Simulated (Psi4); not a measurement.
**C2H2 (acetylene): HSE06/def2-TZVPPD**

Aim: the vertical ionisation energy of C2H2 (acetylene) at HSE06/def2-TZVPPD, from 2 runs. 

The results are computed with Psi4 1.11.

1 further run of the same task is left out (it didn't finish).

**Measured values to compare with.**

NIST CCCBDB quotes, for the gas: vertical ionisation energy 11.49 eV.

How close the calculation comes is told below.

## (1) The molecule

The species is C2H2 (4 atoms), meant as a singlet with charge 0. As SMILES, `C#C`. Geometry: relaxed at PBE0-D4/def2-TZVP.

Bond lengths: C1–C2 1.197 Å, C1–H3 1.065 Å, C2–H4 1.065 Å. Angles: C1–C2–H4 180.0°, C2–C1–H3 180.0°.

## (2) Energy and forces at HSE06/def2-TZVPPD

The input, run.py:

```python
import psi4

psi4.set_memory(1600000000)
psi4.set_num_threads(1)
psi4.set_output_file('c2h2.out', False)

m = psi4.geometry("""
C      0.155500    -0.542100     0.200400
C     -0.155500     0.542100    -0.200400
H      0.432200    -1.506500     0.556900
H     -0.432200     1.506500    -0.556900
symmetry c1
""")

psi4.set_options({
    'basis': 'def2-TZVPPD',
    'puream': True,
    'e_convergence': 1e-09,
    'd_convergence': 1e-08,
    'scf_type': 'pk',
    'dft_radial_points': 99,
    'dft_spherical_points': 590,
})

E, wfn = psi4.gradient("hse06", return_wfn=True)
print('gradient / Eh bohr^-1')
print(E.np.round(6))
print(f'energy = {wfn.energy():.10f} Eh')
```

The run is started by

```console
$ python run.py
```

c2h2.out:

```text
[...]
  Running in c1 symmetry.
[...]
  Nuclear repulsion =   24.845404811350292
[...]
  Multiplicity = 1
[...]
  Nalpha       = 7
  Nbeta        = 7
[...]
    Number of basis functions: 108
[...]
   @RKS iter   1:   -77.05814459078375   -4.20657e-01   5.84494e-03 DIIS/ADIIS
[...]
   @RKS iter   8:   -77.26483176272643   -3.68061e-12   1.82575e-09 DIIS
[...]
    Orbital Energies [Eh]
    ---------------------
    Doubly Occupied:
       1A    -10.218569     2A    -10.215834     3A     -0.763178
       4A     -0.570233     5A     -0.497747     6A     -0.295376
       7A     -0.295376
[...]
  @RKS Final Energy:   -77.26483176272643
   => Energetics <=
    Nuclear Repulsion Energy =             24.8454048113502921
    One-Electron Energy =                -152.0939757319334831
    Two-Electron Energy =                  58.8596396999012512
    DFT Exchange-Correlation Energy =      -8.8759005420444836
    Empirical Dispersion Energy =           0.0000000000000000
    VV10 Nonlocal Energy =                  0.0000000000000000
    Total Energy =                        -77.2648317627264305
[...]
 Multipole Moments:
 ------------------------------------------------------------------------------------
     Multipole            Electronic (a.u.)      Nuclear  (a.u.)        Total (a.u.)
 ------------------------------------------------------------------------------------
 L = 1.  Multiply by 2.5417464519 to convert [e a0] to [Debye]
 Dipole X            :          0.0000000            0.0000000            0.0000000
 Dipole Y            :          0.0000000            0.0000000            0.0000000
 Dipole Z            :         -0.0000000            0.0000000           -0.0000000
 Magnitude           :                                                    0.0000000
[...]
  -Total Gradient:
     Atom            X                  Y                   Z
    ------   -----------------  -----------------  -----------------
       1       -0.000003488408     0.000302044050     0.000001032298
       2        0.000003488403    -0.000302044740    -0.000001032304
       3        0.000001280973    -0.000691538356    -0.000000379070
       4       -0.000001280973     0.000691539044     0.000000379072
[...]
```

The script printed:

```text
gradient / Eh bohr^-1
[[-3.00e-06  3.02e-04  1.00e-06]
 [ 3.00e-06 -3.02e-04 -1.00e-06]
 [ 1.00e-06 -6.92e-04 -0.00e+00]
 [-1.00e-06  6.92e-04  0.00e+00]]
energy = -77.2648317627 Eh
```

It took 29 s on 1 thread of Intel Xeon Platinum 8559C (Emerald Rapids), shared host; peak memory 0.71 GiB.

## (3) The doublet cation: a single-point energy at UHSE06/def2-TZVPPD

The input, input.in:

```
memory 1600 mb

molecule {
  1 2
  C      0.155500    -0.542100     0.200400
  C     -0.155500     0.542100    -0.200400
  H      0.432200    -1.506500     0.556900
  H     -0.432200     1.506500    -0.556900
  symmetry c1
  no_reorient
  no_com
}

set reference uks
set puream true
set e_convergence 1e-09
set d_convergence 1e-08
set scf_type pk
set dft_radial_points 99
set dft_spherical_points 590
set maxiter 100

result, w = energy("hse06/def2-TZVPPD", return_wfn=True)
oeprop(w, "LOWDIN_CHARGES", "DIPOLE", "MULLIKEN_CHARGES")
```

The run is started by

```console
$ psi4 input.in input.out -n 1
```

input.out, cut to the lines that bear on the results:

```text
[...]
  Running in c1 symmetry.
[...]
  Nuclear repulsion =   24.845404811350292
[...]
  Multiplicity = 2
[...]
  Nalpha       = 7
  Nbeta        = 6
[...]
    Number of basis functions: 108
[...]
   @UKS iter   1:   -76.80247575961573   -1.64988e-01   3.05089e-03 DIIS/ADIIS
[...]
   @UKS iter   8:   -76.85030088524535   -2.02093e-10   9.73326e-09 DIIS
[...]
   @S^2 Observed:                7.525238069E-01
[...]
  @UKS Final Energy:   -76.85030088524535
   => Energetics <=
    Nuclear Repulsion Energy =             24.8454048113502921
    One-Electron Energy =                -147.0755360903416999
    Two-Electron Energy =                  54.0184220016246073
    DFT Exchange-Correlation Energy =      -8.6385916078785545
    Empirical Dispersion Energy =           0.0000000000000000
    VV10 Nonlocal Energy =                  0.0000000000000000
    Total Energy =                        -76.8503008852453462
[...]
 Multipole Moments:
 ------------------------------------------------------------------------------------
     Multipole            Electronic (a.u.)      Nuclear  (a.u.)        Total (a.u.)
 ------------------------------------------------------------------------------------
 L = 1.  Multiply by 2.5417464519 to convert [e a0] to [Debye]
 Dipole X            :         -0.0000000            0.0000000           -0.0000000
 Dipole Y            :          0.0000000            0.0000000            0.0000000
 Dipole Z            :         -0.0000000            0.0000000           -0.0000000
 Magnitude           :                                                    0.0000000
[...]
  Mulliken Charges: (a.u.)
   Center  Symbol    Alpha    Beta     Spin     Total
       1     C     3.09273  2.57738  0.51535  0.32989
       2     C     3.09273  2.57738  0.51535  0.32989
       3     H     0.40727  0.42262 -0.01535  0.17011
       4     H     0.40727  0.42262 -0.01535  0.17011
   Total alpha =  7.00000, Total beta =  6.00000, Total charge =  1.00000
  Lowdin Charges: (a.u.)
   Center  Symbol    Alpha    Beta     Spin     Total
       1     C     2.99336  2.52034  0.47302  0.48630
       2     C     2.99336  2.52034  0.47302  0.48630
[...]
```

Run time: 22 s. Hardware: 1 thread of Intel Xeon Platinum 8559C (Emerald Rapids), shared host; peak memory 0.71 GiB.

## (4) What came out

Level: HSE06/def2-TZVPPD.

| quantity | value |
| --- | --- |
| singlet C2H2: total energy | -77.26483 Eh |
| singlet C2H2: dipole moment | 0.00 D |
| singlet C2H2: HOMO energy | -8.04 eV |
| singlet C2H2: LUMO energy | 0.34 eV |
| singlet C2H2: HOMO–LUMO gap | 8.37 eV |
| singlet C2H2: largest force on an atom | 0.036 eV/Å |
| doublet cation: total energy | -76.85030 Eh |
| doublet cation: HOMO energy (highest over α and β) | -17.23 eV |
| doublet cation: LUMO energy (lowest over α and β) | -14.51 eV |
| doublet cation: ⟨S²⟩ | 0.753 |
| vertical ionisation energy (to the doublet cation) | 11.280 eV |

What this shows: Removing an electron at fixed nuclei costs 11.28 eV (260 kcal/mol). −ε(HOMO) before ionisation, 8.04 eV, is 3.24 eV below this ionisation energy. The measured vertical value is 11.49 eV (NIST CCCBDB): this level is 0.21 eV (1.8 %) too low.
